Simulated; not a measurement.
We consider chalcopyrite CuGaS2, described by LDA+SOC (plane waves, PAW).

Numerical settings: plane-wave cutoff 520 eV, 10×10×10 k mesh, Fermi–Dirac smearing 0.01 eV, PAW data made under PBE.

Cell (measured lattice):

```xyz
8
Lattice="-2.6756 2.6756 5.2390 2.6756 -2.6756 5.2390 2.6756 2.6756 -5.2390" Properties=species:S:1:pos:R:3 pbc="T T T"
Ga     0.0000     0.0000     5.2390
Ga     2.6756     0.0000     2.6195
Cu     0.0000     0.0000     0.0000
Cu     0.0000     2.6756     2.6195
S      1.3575     1.3378     6.5487
S      1.3378    -1.3575     3.9293
S      1.3181     1.3378     1.3097
S      1.3378     4.0331    -1.3097
```

### Question
What does this level give for the band gap?

### Answer

- band gap: 0.61 eV (direct)

Measured, for comparison: band gap 2.5 eV (temperature not stated, not corrected to a static lattice, direct or pseudo-direct at Γ; as tabulated in Ghosh et al. (2024), arXiv:2401.16805). Computed (rounded) less measured: band gap -1.89 eV.

Note: cell and atoms aren't relaxed at this level (largest force component 0.03 eV/Å, pressure -4.8 GPa).

Computed values are for the static lattice.
